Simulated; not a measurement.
Task: La2O3 (La2O3 or Ni2Al3 type, space group No. 164) is relaxed with PBE in a plane-wave PAW code. What lattice parameters of the conventional cell result?

Result: a = 3.940 Å, c = 6.188 Å.

Task: Give the free coordinates with the occupied sites.

Result: In one choice of origin and axes:

```json
[
 {"atom": "La", "site": "2d", "symmetry": "3m.", "x": "0.3333", "y": "0.6667", "z": "0.2474"},
 {"atom": "O", "site": "1a", "symmetry": "-3m.", "x": "0.0000", "y": "0.0000", "z": "0.0000"},
 {"atom": "O", "site": "2d", "symmetry": "3m.", "x": "0.6667", "y": "0.3333", "z": "0.3547"}
]
```

Task: Is it a metal or does it have a gap at this level?

Result: A gap of 3.83 eV, indirect.

Measured, for comparison: gap (eV) 5.50 [optical gap; temperature not stated; phase assumed; as given in arXiv:1208.0503] against 3.83 (no spin–orbit coupling); a (Å) 3.934 [room temperature; 300 K; as given in Juan A. Santana, Jaron T. Krogel, Paul R. C. Kent et al., The Journal of Chemical Physics (2016), arXiv:1608.06321] against 3.940; c (Å) 6.130 [temperature not stated; as given in arXiv:1107.4261] against 6.188. The calculation is for a static lattice.

Space group P-3m1 (La2O3 or Ni2Al3 type). The PBE relaxation kept the symmetry of its start. Spin–orbit coupling is left out wherever it is not named.

Potentials: the later of the program's two PAW sets.
